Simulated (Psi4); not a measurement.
# H2O (SMILES O) at B3LYP/6-31G(d) (Cartesian functions)

Aim: the vertical electron affinity of H2O at B3LYP/6-31G* (Cartesian functions), from 2 runs. Input form: a Python script.

Program for the calculation: Psi4 1.11.

**Measured values to compare with.**

From NIST CCCBDB, for the gas: dipole moment 1.85 D.

The results are compared with them further down.

### Step 1. The system as given

The species is H2O (3 atoms), meant as a singlet with charge 0. SMILES: `O`. The coordinates come from a PBE0-D4/def2-TZVP relaxation.

Bond lengths: O1–H2 0.960 Å, O1–H3 0.960 Å. Angles: H2–O1–H3 105.1°.

### Step 2. Energy and gradient at B3LYP/6-31G(d) (Cartesian functions)

File h2o.xyz:

```xyz
3
H2O
O     -0.302700     0.200200    -0.140600
H      0.466500     0.548400     0.315300
H     -0.163800    -0.748600    -0.174700
```

File calc.py:

```python
import psi4

psi4.set_memory(1600000000)
psi4.set_num_threads(1)
psi4.set_output_file('psi4.out', False)

with open('h2o.xyz') as f:
    atoms = ''.join(f.readlines()[2:])
mol = psi4.geometry('0 1\n' + atoms + 'symmetry c1\nno_reorient\nno_com')

psi4.set_options({
    'basis': '6-31G*',
    'puream': False,
    'e_convergence': 1e-09,
    'd_convergence': 1e-08,
    'scf_type': 'pk',
    'dft_radial_points': 99,
    'dft_spherical_points': 590,
})

e, wfn = psi4.gradient("b3lyp", molecule=mol, return_wfn=True)
print('gradient / Eh bohr^-1')
print(e.np.round(6))
print(f'energy = {wfn.energy():.10f} Eh')
for k, v in sorted(psi4.core.scalar_variables().items()):
    print(f'{k:45s} {v:18.10f}')
```

The run is started by

```sh
$ python calc.py
```

psi4.out:

```text
[...]
  Running in c1 symmetry.
[...]
  Nuclear repulsion =    9.171300754468179
[...]
  Multiplicity = 1
[...]
  Nalpha       = 5
  Nbeta        = 5
[...]
    Number of basis functions: 19
[...]
   @RKS iter   1:   -76.26230236950332   -1.48617e-01   3.32857e-02 ADIIS/DIIS
[...]
   @RKS iter   8:   -76.40877110730615   -3.55271e-13   1.10380e-09 DIIS
[...]
    Orbital Energies [Eh]
    ---------------------
    Doubly Occupied:
       1A    -19.135845     2A     -1.000625     3A     -0.522986
       4A     -0.369960     5A     -0.291379
[...]
  @RKS Final Energy:   -76.40877110730615
   => Energetics <=
    Nuclear Repulsion Energy =              9.1713007544681791
    One-Electron Energy =                -123.0898139146927974
    Two-Electron Energy =                  45.0718579064279510
    DFT Exchange-Correlation Energy =      -7.5621158535094919
    Empirical Dispersion Energy =           0.0000000000000000
    VV10 Nonlocal Energy =                  0.0000000000000000
    Total Energy =                        -76.4087711073061655
[...]
 Multipole Moments:
 ------------------------------------------------------------------------------------
     Multipole            Electronic (a.u.)      Nuclear  (a.u.)        Total (a.u.)
 ------------------------------------------------------------------------------------
 L = 1.  Multiply by 2.5417464519 to convert [e a0] to [Debye]
 Dipole X            :          4.6377790           -4.0041407            0.6336383
 Dipole Y            :         -3.0673558            2.6482622           -0.4190936
 Dipole Z            :          2.1541828           -1.8598685            0.2943143
 Magnitude           :                                                    0.8147134
[...]
  -Total Gradient:
     Atom            X                  Y                   Z
    ------   -----------------  -----------------  -----------------
       1        0.010074788633    -0.006702607627     0.004675074493
       2       -0.007319829107    -0.001373056263    -0.004115104728
       3       -0.002755442082     0.008075982065    -0.000560194018
[...]
```

Standard output:

```text
gradient / Eh bohr^-1
[[ 0.010075 -0.006703  0.004675]
 [-0.00732  -0.001373 -0.004115]
 [-0.002755  0.008076 -0.00056 ]]
energy = -76.4087711073 Eh
CURRENT ENERGY                                    -76.4087711073
CURRENT REFERENCE ENERGY                          -76.4087711073
DD SOLVATION ENERGY                                 0.0000000000
DFT FUNCTIONAL TOTAL ENERGY                       -76.4087711073
DFT TOTAL ENERGY                                  -76.4087711073
DFT VV10 ENERGY                                     0.0000000000
DFT XC ENERGY                                      -7.5621158535
GRID ELECTRONS ALPHA                                5.0000000077
GRID ELECTRONS BETA                                 5.0000000077
GRID ELECTRONS TOTAL                               10.0000000153
NUCLEAR REPULSION ENERGY                            9.1713007545
ONE-ELECTRON ENERGY                              -123.0898139147
PCM POLARIZATION ENERGY                             0.0000000000
PE ENERGY                                           0.0000000000
SCF ITERATION ENERGY                              -76.4087711073
SCF ITERATIONS                                      8.0000000000
SCF TOTAL ENERGY                                  -76.4087711073
TWO-ELECTRON ENERGY                                45.0718579064
XC GRID RADIAL POINTS                              99.0000000000
XC GRID SPHERICAL POINTS                          590.0000000000
XC GRID TOTAL POINTS                           169261.0000000000
```

It took 5.1 s on 1 thread of Intel Xeon Platinum 8259CL at 2.50GHz (Skylake/Cascade Lake), shared host; peak memory 0.31 GiB.

### Step 3. The doublet anion: the energy at UB3LYP/6-31G(d) (Cartesian functions)

h2o.xyz is that of step 2.

File job.py:

```python
import psi4

psi4.set_memory('1600 MB')
psi4.set_num_threads(1)
psi4.core.set_output_file('h2o.out', False)

with open('h2o.xyz') as f:
    atoms = ''.join(f.readlines()[2:])
mol = psi4.geometry('-1 2\n' + atoms + 'symmetry c1')

psi4.set_options({
    'basis': '6-31G*',
    'reference': 'uks',
    'puream': False,
    'e_convergence': 1e-09,
    'd_convergence': 1e-08,
    'scf_type': 'pk',
    'dft_radial_points': 99,
    'dft_spherical_points': 590,
    'maxiter': 100,
})

energy_value = psi4.energy('b3lyp', molecule=mol)
print(f'b3lyp energy: {energy_value:.10f} Eh')
```

The run is started by

```sh
$ python job.py
```

h2o.out:

```text
[...]
  Running in c1 symmetry.
[...]
  Nuclear repulsion =    9.171300754468179
[...]
  Multiplicity = 2
[...]
  Nalpha       = 6
  Nbeta        = 5
[...]
    Number of basis functions: 19
[...]
   @UKS iter   1:   -76.02705759535132    8.66273e-02   3.97811e-02 DIIS/ADIIS
[...]
   @UKS iter  10:   -76.24170668318918   -5.96856e-13   9.51608e-09 DIIS
[...]
   @S^2 Observed:                7.513429810E-01
[...]
    Orbital Energies [Eh]
    ---------------------
    Alpha Occupied:
       1A    -18.782851     2A     -0.666062     3A     -0.189109
       4A     -0.057923     5A      0.031158     6A      0.272247
    Alpha Virtual:
       7A      0.409514     8A      1.097544     9A      1.165603
      10A      1.194690    11A      1.199593    12A      1.368440
      13A      1.502046    14A      2.055065    15A      2.068958
      16A      2.101446    17A      2.615934    18A      2.917156
      19A      3.869319
    Beta Occupied:
[...]
  @UKS Final Energy:   -76.24170668318918
   => Energetics <=
    Nuclear Repulsion Energy =              9.1713007544681791
    One-Electron Energy =                -126.2501161001272294
    Two-Electron Energy =                  48.6164526193418425
    DFT Exchange-Correlation Energy =      -7.7793439568719824
    Empirical Dispersion Energy =           0.0000000000000000
    VV10 Nonlocal Energy =                  0.0000000000000000
    Total Energy =                        -76.2417066831891930
[...]
 Multipole Moments:
 ------------------------------------------------------------------------------------
     Multipole            Electronic (a.u.)      Nuclear  (a.u.)        Total (a.u.)
 ------------------------------------------------------------------------------------
 L = 1.  Multiply by 2.5417464519 to convert [e a0] to [Debye]
 Dipole X            :         -1.1799945            0.8318109           -0.3481836
 Dipole Y            :          0.7126159           -0.5024246            0.2101913
 Dipole Z            :          0.0000000            0.0000000            0.0000000
 Magnitude           :                                                    0.4067090
[...]
```

On the terminal:

```text
b3lyp energy: -76.2417066832 Eh
```

It took 7.5 s on 1 thread of Intel Xeon Platinum 8259CL at 2.50GHz (Skylake/Cascade Lake), shared host; peak memory 0.3 GiB.

### Step 4. Results

Level: B3LYP/6-31G* (Cartesian functions).

| quantity | value |
| --- | --- |
| singlet H2O: total energy | -76.40877 Eh |
| singlet H2O: dipole moment | 2.07 D |
| singlet H2O: HOMO energy | -7.93 eV |
| singlet H2O: LUMO energy | 1.78 eV |
| singlet H2O: HOMO–LUMO gap | 9.71 eV |
| singlet H2O: largest force on an atom | 0.667 eV/Å |
| doublet anion: total energy | -76.24171 Eh |
| doublet anion: HOMO energy (highest over α and β) | 7.41 eV |
| doublet anion: LUMO energy (lowest over α and β) | 10.16 eV |
| doublet anion: ⟨S²⟩ | 0.751 |
| vertical electron affinity (to the doublet anion) | -4.546 eV |

In words: The anion lies 4.55 eV (439 kJ/mol) above the neutral: the electron isn't bound at this level, and such a value depends on the basis. Without diffuse functions anions come out too high. The largest force (singlet H2O) is 0.67 eV/Å: the shape isn't a stationary point for this species at this level. At B3LYP/6-31G*: Experiment gives 1.85 D for the dipole moment (NIST CCCBDB), so the computed value is 0.22 D (12 %) too high. The HOMO (doublet anion) lies at positive energy, 7.41 eV; only total energies tell whether the electron is bound.
